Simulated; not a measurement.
TiAl (L1₀ or tetragonal B2): measured values beside static-lattice DFT from the program (plane waves, PAW), each functional on its own relaxed cell.

Basis and source of the measured values:
- c, ΔH_f: temperature not stated; as given in Rajendra R. Zope, Y. Mishin, Physical review. B, Condensed matter (2003), arXiv:cond-mat/0306298

| quantity | measured | PBE | r²SCAN |
|---|---|---|---|
| c (Å) | 4.077 | 4.077 | ___ |
| ΔH_f (eV/atom) | -0.38 | -0.40 | ___ |

Question: Fill in the missing entries.

Answer: 
- c (Å), r²SCAN: 4.067
- ΔH_f (eV/atom), r²SCAN: -0.44

Where the basis is not the static lattice, differences also hold thermal and zero-point effects, which the calculations leave out.

All cells were relaxed under the symmetry of their starts (and spin orders); stability against distortions was not tested throughout. Rows with no word on spin ran without spin polarisation.

Potentials: the earlier of the program's two PAW sets. The files were generated under PBE; for other functionals the program regenerates the frozen cores, and for LDA and PBEsol the local potential too.

The program is a plane-wave DFT code.

Formation energies count from the lowest solids of the elements computed at the same level, not from gases.
